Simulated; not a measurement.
**1T (CdI2-type) SnSe₂: properties by level of theory**

Reference values: lattice parameter c 6.14 Å (measured, temperature not stated, no zero-point or thermal correction; as tabulated in Gonzalez and Oleynik (2016), arXiv:1609.04381).

```csv
level (code),lattice parameter a (Å),c axis length (Å)
PBEsol+SOC,?,?
r²SCAN,3.841,6.528
PBE0-D4,3.787,6.076
```

Q: Complete the blanks.

A: 
- PBEsol+SOC, lattice parameter a (Å): 3.819
- PBEsol+SOC, c axis length (Å): 6.154

Caveats: for a layered or molecular solid the relaxed cell lies over 5 % above the published volume, where the minimum can be shallow (r²SCAN); the cell comes from a level without a dispersion term, which matters for the spacing of layers, chains or molecules (PBEsol+SOC, r²SCAN). The program's density-functional and Hartree–Fock values are scalar-relativistic unless marked +SOC, with PAW data made under PBE.

Computed values are for the static lattice.
